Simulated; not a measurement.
Species: C2H3N, charge 0, singlet. C2H3N (acetonitrile, SMILES CC#N).
B3LYP-D3(BJ)/def2-TZVP minimum from the program:
```xyz
6

C     -0.0055     0.0046    -1.1739
C      0.0013    -0.0011     0.2805
N      0.0067    -0.0056     1.4298
H     -0.0055     1.0296    -1.5454
H      0.8782    -0.5072    -1.5556
H     -0.8946    -0.5041    -1.5473
```

Total energies in hartree. UHF or UKS for unpaired electrons; spin-orbit terms are left out. Cores are frozen in correlated methods. No relativity. Where a partner has so few electrons that a lower coupled-cluster level is exact, that level stands in.

```tsv
species	HF/cc-pVTZ	CCSD(T)/cc-pVTZ	HF/cc-pVQZ	CCSD(T)/cc-pVQZ	CCSD(T)/cc-pVDZ	CCSDT(Q)/cc-pVDZ
1: C2H3N (acetonitrile, SMILES N#CC)	-131.97382	-132.52744	-131.98271	-132.56554	-132.39798	-132.40002
2: C (triplet)	-37.69157	-37.78076	-37.69331	-37.78654	-37.76038	-37.76071
3: N (quartet)	-54.40069	-54.51471	-54.40372	-54.52482	-54.47850	-54.47866
4: H (doublet)	-0.49981	-0.49981	-0.49995	-0.49995	-0.49928	-0.49928
```

### Question
Work out the enthalpy of formation at 298 K (by atomisation, with harmonic B3LYP-D3(BJ) thermal terms and the atoms' measured values of the G2/97 table; no spin-orbit terms) in kJ/mol: take Hartree-Fock from cc-pVQZ, extrapolate the CCSD(T) correlation energy as X^-3 (X = 3, 4), and add CCSDT(Q) - CCSD(T) in cc-pVDZ. The further terms named in the bracket sum to +1.01041 hartree. 1 hartree = 2625.5 kJ/mol.

### Answer

Species 1: correlation (64·(-0.58283) - 27·(-0.55362))/37 = -0.60415; step -0.00204; E1 = -131.98271 + (-0.60415) + (-0.00204) = -132.58890
Species 2: correlation (64·(-0.09323) - 27·(-0.08919))/37 = -0.09618; step -0.00033; E2 = -37.69331 + (-0.09618) + (-0.00033) = -37.78982
Species 3: correlation (64·(-0.12110) - 27·(-0.11402))/37 = -0.12627; step -0.00016; E3 = -54.40372 + (-0.12627) + (-0.00016) = -54.53015
Species 4: correlation (64·(0.00000) - 27·(0.00000))/37 = 0.00000; step +0.00000; E4 = -0.49995 + (0.00000) + (+0.00000) = -0.49995
+1·E1 -2·E2 -1·E3 -3·E4 +1.01041 = 0.03115 hartree = 81.8 kJ/mol. Measured: 18.0 kcal/mol, 75.3 kJ/mol (G2/97 table in ASE (Curtiss et al.)); atomic spin-orbit terms, which the calculations lack, would raise the computed values. The composite differs from it by +6.5 kJ/mol; core, relativistic and spin-orbit terms are not in it.
